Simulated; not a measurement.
# Data sheet: V3Si (DFT)

V$_{3}$Si:
```
V3Si
1.0
    4.65808     0.00000     0.00000
    0.00000     4.65808     0.00000
    0.00000     0.00000     4.65808
Si V
2 6
Direct
  0.00000   0.00000   0.00000
  0.50000   0.50000   0.50000
  0.25000   0.00000   0.50000
  0.50000   0.75000   0.00000
  0.75000   0.00000   0.50000
  0.50000   0.25000   0.00000
  0.00000   0.50000   0.75000
  0.00000   0.50000   0.25000
```
The run is spin-polarised; directions of the spins, atom by atom: 0 0 ↑ ↑ ↑ ↑ ↑ ↑.

Space group Pm-3n (No. 223), A15 (Cr3Si type); conventional cell a = b = c = 4.6581 Å, α = β = γ = 90.00°.

Method: plane-wave PAW HSE06. Geometry: relaxed at this level of theory. Other levels are named where they apply.

Cell and energy:

* **Volume per atom**: 12.63 Å³
* **Density**: 5.94 g/cm³

Electronic structure:

- Electronic character: metallic (no gap)

Magnetism:

* **Magnetic order**: ferromagnetic
* **Net moment**: 0.25 μB per atom

Mechanics:

- Bulk modulus (Birch–Murnaghan fit): 213 GPa
- Pressure derivative B′: 3.9

Charges:

* **Bader charges**: Si -1.40, V +0.47 e

Measured values beside these (the calculation is for a static lattice, so differences also hold thermal and zero-point effects unless the basis says static lattice):

```tsv
quantity	measured	HSE06	basis and source
a (Å)	4.724	4.658	temperature not stated; as given in arXiv:2309.11055
B₀ (GPa)	171	213	room temperature; 300 K; as given in Z. W. Lu, Barry M. Klein, Physical Review Letters (1997), arXiv:cond-mat/9704251
```

The HSE06 relaxation kept the symmetry of its start. Magnetic state: ferromagnetic, the only order run, not a proven ground state. Other orbital occupations within this spin state were not tried. The hybrid run found no gap, on a coarse k-mesh.

Potentials: the later of the program's two PAW sets.
